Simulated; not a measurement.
# B₂SiH (quartet): correlated methods under varied settings at a displaced geometry (v1)

Aim: run B₂SiH (quartet) at one geometry under a spread of methods and options, and see what each costs and gives.

The runs use an electronic-structure code, Gaussian basis; the settings change from run to run.

19 further runs of the same task are left out: 5 that didn't finish, 14 set aside as unsound or not needed. Runs told in other sessions of the task aren't counted.

## (1) The system

The geometry is a PBE0/def2-TZVP stationary point (not a proven minimum) with its atoms shifted at random (size 0.040 Å).

4 atoms, charge 0, spin multiplicity 4.

Atoms are counted from 1 here; the program's logs count them from 0.

Bond lengths: B1–Si2 1.976 Å, B1–B3 1.785 Å, Si2–B3 2.002 Å, B3–H4 1.134 Å. Angles: Si2–B1–B3 64.1°, B1–Si2–B3 53.3°, B1–B3–Si2 62.6°, B1–B3–H4 133.2°, Si2–B3–H4 162.5°.

## (2) BCCD(T) on UHF/cc-pVDZ

in.yaml reads:

```yaml
crystal:
  periodic: [false, false, false]
  atoms:
    - {symbol: B, position_ang: [-0.008480, -1.102150, -0.742099]}
    - {symbol: Si, position_ang: [-0.009313, 0.135004, 0.799234]}
    - {symbol: B, position_ang: [0.038651, 0.637981, -1.137701]}
    - {symbol: H, position_ang: [-0.064126, 1.216806, -2.107634]}
basis:
  gaussian: {orbitals: cc-pVDZ}
magnetization: {spin_polarized: true, initial_magnetization: 3}
correlation: {method: bccd_t, electrons: outside_noble_gas}
```

Started as:

```
$ dft run in.yaml --threads 1 --pin off --events-out ev --progress --plain --max-ram 2393MiB
```

Output, cut to the lines that bear on the results:

```text
Functional definition: HF
  name "HF"
  cite "Fock, Z. Phys. 61, 126 (1930) doi:10.1007/BF01340294"
  parent pbe
[...]
493 factors; integrals over basis functions are off by at most 9.2e-4 eV
[...]
mean field -9216.30785602 eV, -338.6930666710 hartree, gradient 4.7e-6 eV, S^2 3.787639; 11 other end points of the search recorded, 0 dependent functions left out
determinant -9216.30785602 eV, -338.6930666710 hartree, with singles and doubles -9222.74409264 eV, -338.9295940039 hartree
determinant -9215.49321350 eV, -338.6631291105 hartree, with singles and doubles -9221.92664757 eV, -338.8995534519 hartree
determinant -9214.22724701 eV, -338.6166057001 hartree, with singles and doubles -9220.40257744 eV, -338.8435449077 hartree
determinant -9214.11045957 eV, -338.6123138409 hartree, with singles and doubles -9220.40216008 eV, -338.8435295700 hartree
determinant -9213.80106894 eV, -338.6009439449 hartree, with singles and doubles -9220.30594304 eV, -338.8399936587 hartree
7 core orbitals not correlated: weight in the atoms' cores, before any rotation towards them, 1.000 or more for the frozen orbitals, at most 0.000 for the correlated occupied ones
reference -9216.30785602 eV, -338.6930666710 hartree; 7, 4 occupied and 37, 40 virtual orbitals, 493 factors
second order -5.41637096 eV of doubles, -0.00000000 eV of singles
cycle   1  -6.42443987 eV  change    1.2e-2 eV  update   1.2e-2
[...]
cycle  13  -6.42324706 eV  change   -7.8e-6 eV  update   1.2e-5
perturbative correction -0.35971462 eV, -0.0132192683 hartree
Total energy: -9223.09081770 eV, -338.9423359151 hartree
```

Wall time 5.5 s (1 thread of Arm Neoverse V2, shared host).

From the report: ⟨S²⟩ of the determinant 3.788 (pure quartet: 3.75); correlation -6.7830 eV; largest double amplitude 0.07.

## (3) CCSD on ROHF/6-31G

Edit in.yaml of step 2 so:

```diff
@@ -8,4 +8,5 @@
 basis:
-  gaussian: {orbitals: cc-pVDZ}
-magnetization: {spin_polarized: true, initial_magnetization: 3}
-correlation: {method: bccd_t, electrons: outside_noble_gas}
+  gaussian: {orbitals: 6-31G, point_charges: [{charge: -1.00, position_ang: [3.441, 0.081, 0.967]}]}
+magnetization: {spin_polarized: false, initial_magnetization: 3}
+hamiltonian: {pseudopotentials: {relativity: none}}
+correlation: {method: ccsd, electrons: outside_noble_gas}
```

Same command.

Output, cut to the lines that bear on the results:

```text
Functional definition: HF
  name "HF"
  cite "Fock, Z. Phys. 61, 126 (1930) doi:10.1007/BF01340294"
  parent pbe
[...]
424 factors; integrals over basis functions are off by at most 2.3e-4 eV
[...]
mean field -9214.86304971 eV, -338.6399710185 hartree, gradient 4.2e-6 eV, S^2 3.750000; 8 other end points of the search recorded, 0 dependent functions left out
determinant -9214.86304971 eV, -338.6399710185 hartree, with singles and doubles -9219.19295147 eV, -338.7990919730 hartree
determinant -9213.48965665 eV, -338.5894997542 hartree, with singles and doubles -9218.10342239 eV, -338.7590525179 hartree
determinant -9211.81419640 eV, -338.5279277257 hartree, with singles and doubles -9216.49064007 eV, -338.6997838607 hartree
determinant -9211.80221638 eV, -338.5274874682 hartree, with singles and doubles -9216.26172957 eV, -338.6913715550 hartree
7 core orbitals not correlated: weight in the atoms' cores, before any rotation towards them, 1.000 or more for the frozen orbitals, at most 0.000 for the correlated occupied ones
reference -9214.86304971 eV, -338.6399710185 hartree; 7, 4 occupied and 19, 22 virtual orbitals, 424 factors
second order -3.48381729 eV of doubles, -0.07265903 eV of singles
cycle   1  -4.32955590 eV  change    3.5e-4 eV  update   2.1e-3
[...]
cycle  10  -4.33010052 eV  change   -1.2e-5 eV  update   1.2e-5
Total energy: -9219.19315023 eV, -338.7990992776 hartree
```

Wall time 1.4 s (1 thread of Arm Neoverse V2, shared host).

From the report: correlation -4.3301 eV; T1 0.037; largest double amplitude 0.06.

## (4) HF (UHF)/cc-pVDZ

in.yaml reads:

```yaml
crystal:
  periodic: [false, false, false]
  atoms:
    - {symbol: B, position_ang: [-0.008480, -1.102150, -0.742099]}
    - {symbol: Si, position_ang: [-0.009313, 0.135004, 0.799234]}
    - {symbol: B, position_ang: [0.038651, 0.637981, -1.137701]}
    - {symbol: H, position_ang: [-0.064126, 1.216806, -2.107634]}
basis:
  gaussian: {orbitals: cc-pVDZ}
magnetization: {spin_polarized: true, initial_magnetization: 3}
hamiltonian: {xc: hf}
accuracy: high
output: {orbitals: {seedname: orbitals}}
```

Launched as before.

Output:

```text
Functional definition: HF
  name "HF"
  cite "Fock, Z. Phys. 61, 126 (1930) doi:10.1007/BF01340294"
  parent pbe
  exchange = exact_x
  correlation = 0
1122 factors; integrals over basis functions are off by at most 3.7e-9 eV
mean field evaluation 1: about -9214.7589 eV, gradient 9.5e0 eV
mean field evaluation 2: about -9214.8328 eV, gradient 9.5e0 eV
mean field evaluation 4: about -9216.1012 eV, gradient 2.1e0 eV
mean field evaluation 8: about -9216.3003 eV, gradient 3.2e-1 eV
mean field evaluation 16: about -9216.3079 eV, gradient 1.7e-6 eV
mean field evaluation 32: about -9216.3064 eV, gradient 1.1e-1 eV
mean field evaluation 64: about -9215.9952 eV, gradient 8.1e-1 eV
mean field evaluation 96: about -9212.7442 eV, gradient 7.5e0 eV
mean field evaluation 128: about -9214.0518 eV, gradient 5.7e0 eV
mean field -9216.30788078 eV, -338.6930675808 hartree, gradient 3.9e-8 eV, S^2 3.787639; 1 other end points of the search recorded, 0 dependent functions left out
reference -9216.30788078 eV, -338.6930675808 hartree; 14, 11 occupied and 37, 40 virtual orbitals, 1122 factors
Total energy: -9216.30788078 eV, -338.6930675808 hartree
```

Run time: 1.7 s. Hardware: 1 thread of Arm Neoverse V2, shared host.

From the report: ⟨S²⟩ of the determinant 3.788 (pure quartet: 3.75).

## (5) CCSD on ROHF/cc-pVDZ

Edit in.yaml of step 4 so:

```diff
@@ -9,5 +9,3 @@
   gaussian: {orbitals: cc-pVDZ}
-magnetization: {spin_polarized: true, initial_magnetization: 3}
-hamiltonian: {xc: hf}
-accuracy: high
-output: {orbitals: {seedname: orbitals}}
+magnetization: {spin_polarized: false, initial_magnetization: 3}
+correlation: {method: ccsd, electrons: all}
```

Launched as before.

Output, cut to the lines that bear on the results:

```text
Functional definition: HF
  name "HF"
  cite "Fock, Z. Phys. 61, 126 (1930) doi:10.1007/BF01340294"
  parent pbe
[...]
493 factors; integrals over basis functions are off by at most 9.2e-4 eV
[...]
mean field -9216.14319977 eV, -338.6870156652 hartree, gradient 6.1e-6 eV, S^2 3.750000; 8 other end points of the search recorded, 0 dependent functions left out
[...]
determinant -9216.14319977 eV, -338.6870156652 hartree, with singles and doubles -9222.99050623 eV, -338.9386495365 hartree
determinant -9215.26700887 eV, -338.6548162438 hartree, with singles and doubles -9222.17513586 eV, -338.9086852279 hartree
determinant -9213.11532624 eV, -338.5757433653 hartree, with singles and doubles -9220.23192160 eV, -338.8372734210 hartree
reference -9216.14319977 eV, -338.6870156652 hartree; 14, 11 occupied and 37, 40 virtual orbitals, 493 factors
second order -5.82852095 eV of doubles, -0.07993986 eV of singles
cycle   1  -6.84708536 eV  change    2.2e-4 eV  update   2.0e-3
[...]
cycle  10  -6.84804196 eV  change   -1.4e-5 eV  update   3.0e-5
Total energy: -9222.99124173 eV, -338.9386765655 hartree
```

It took 10 s on 1 thread of Arm Neoverse V2, shared host.

From the report: correlation -6.8480 eV; T1 0.024; largest double amplitude 0.07.

## (6) CCSD(T) on UHF/cc-pVDZ

Edit in.yaml of step 5 so:

```diff
@@ -9,3 +9,3 @@
   gaussian: {orbitals: cc-pVDZ}
-magnetization: {spin_polarized: false, initial_magnetization: 3}
-correlation: {method: ccsd, electrons: all}
+magnetization: {spin_polarized: true, initial_magnetization: 3}
+correlation: {method: ccsd_t, electrons: all}
```

Launched as before.

Output, cut to the lines that bear on the results:

```text
Functional definition: HF
  name "HF"
  cite "Fock, Z. Phys. 61, 126 (1930) doi:10.1007/BF01340294"
  parent pbe
[...]
493 factors; integrals over basis functions are off by at most 9.2e-4 eV
[...]
mean field -9216.30785602 eV, -338.6930666710 hartree, gradient 4.7e-6 eV, S^2 3.787639; 11 other end points of the search recorded, 0 dependent functions left out
determinant -9216.30785602 eV, -338.6930666710 hartree, with singles and doubles -9222.99509560 eV, -338.9388181927 hartree
determinant -9215.49321350 eV, -338.6631291105 hartree, with singles and doubles -9222.17785937 eV, -338.9087853152 hartree
determinant -9214.22724701 eV, -338.6166057001 hartree, with singles and doubles -9220.65019387 eV, -338.8526446437 hartree
determinant -9214.11045957 eV, -338.6123138409 hartree, with singles and doubles -9220.65297864 eV, -338.8527469819 hartree
determinant -9213.80106894 eV, -338.6009439449 hartree, with singles and doubles -9220.55105570 eV, -338.8490013829 hartree
reference -9216.30785602 eV, -338.6930666710 hartree; 14, 11 occupied and 37, 40 virtual orbitals, 493 factors
second order -5.68760700 eV of doubles, -0.00000000 eV of singles
cycle   1  -6.68734444 eV  change   -1.0e-4 eV  update   1.8e-3
[...]
cycle   9  -6.68843372 eV  change   -4.4e-6 eV  update   2.8e-5
perturbative correction -0.34796042 eV, -0.0127873096 hartree
Total energy: -9223.34425016 eV, -338.9516493861 hartree
```

Run time: 14 s. Hardware: 1 thread of Arm Neoverse V2, shared host.

From the report: ⟨S²⟩ of the determinant 3.788 (pure quartet: 3.75); correlation -7.0364 eV; T1 0.021; largest double amplitude 0.07.

## (7) The runs in one table

Where basis and cores are those of an earlier UCCSDT(Q)/cc-pVDZ run (-9223.1685 eV), and the records show the same count of frozen orbitals and kind of state, the miss against it is given; a blank cell means that this couldn't be shown.

| level | correlated | functions | energy (eV) | from UCCSDT(Q) (meV) | time |
| --- | --- | --- | --- | --- | --- |
| BCCD(T) on UHF/cc-pVDZ | outside noble gas | 51 | -9223.0908 | 77.6 | 5.5 s |
| CCSD on ROHF/6-31G (beside a point charge) | outside noble gas | 33 | -9219.1932 |  | 1.4 s |
| HF (UHF)/cc-pVDZ |  | 51 | -9216.3079 | 6860.6 | 1.7 s |
| CCSD on ROHF/cc-pVDZ | all | 51 | -9222.9912 |  | 10 s |
| CCSD(T) on UHF/cc-pVDZ | all | 51 | -9223.3443 |  | 14 s |

## (8) Results

| quantity | value |
| --- | --- |
| runs | 5 |
| quickest | CCSD on ROHF/6-31G (beside a point charge), 1.4 s |
| slowest | CCSD(T) on UHF/cc-pVDZ, 14 s |

What this shows: Total energies in different bases, with other cores or another treatment of relativity can't be set against each other. CCSD(T) on UHF/cc-pVDZ took 9 times as long as CCSD on ROHF/6-31G (beside a point charge); the jobs differ in more than the method. Hartree-Fock, CASSCF and CASCI lack dynamic correlation by design.
